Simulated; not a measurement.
InAs:
```
InAs
1.0
    0.00000     3.01282     3.01282
    3.01282     0.00000     3.01282
    3.01282     3.01282     0.00000
In As
1 1
Cartesian
  1.50641   1.50641   1.50641
  0.00000   0.00000   0.00000
```

Relaxed with LDA. Special points in fractions of this cell's reciprocal vectors: Γ (0.000, 0.000, 0.000); X (0.500, 0.000, 0.500); U (0.625, 0.250, 0.625); K (0.375, 0.375, 0.750); L (0.500, 0.500, 0.500); W (0.500, 0.250, 0.750).

Problem. List the band energies nearest the Fermi level at these points for LDA in a plane-wave PAW code.

Solution. In eV from the Fermi level; about four levels below and three above (degenerate sets whole), none deeper than 8.9 eV; points with the same levels are listed once.

| k | below | above |
|---|---|---|
| Γ | -0.40 -0.02 -0.02 -0.02 | 3.82 3.82 3.82 |
| X | -5.98 -2.39 -2.39 | 1.40 1.94 9.04 |
| U | -5.85 -3.37 -2.01 | 1.98 4.19 7.20 |
| L | -5.91 -1.03 -1.03 | 0.79 4.61 4.61 |
| W | -5.84 -3.04 -2.96 | 4.15 4.20 4.88 |

Space group F-43m (zinc blende). Symmetry was held in the LDA relaxation. The measured gap is 0.44 eV (E0, Γ; static lattice; as given in arXiv:2302.06325), which this level misses. The Fermi level of a semimetal is unsure by some 0.05 eV on such meshes. Spin–orbit coupling is left out wherever it is not named.

Potentials: the earlier of the program's two PAW sets. The files were generated under PBE; for other functionals the program regenerates the frozen cores, and for LDA and PBEsol the local potential too.
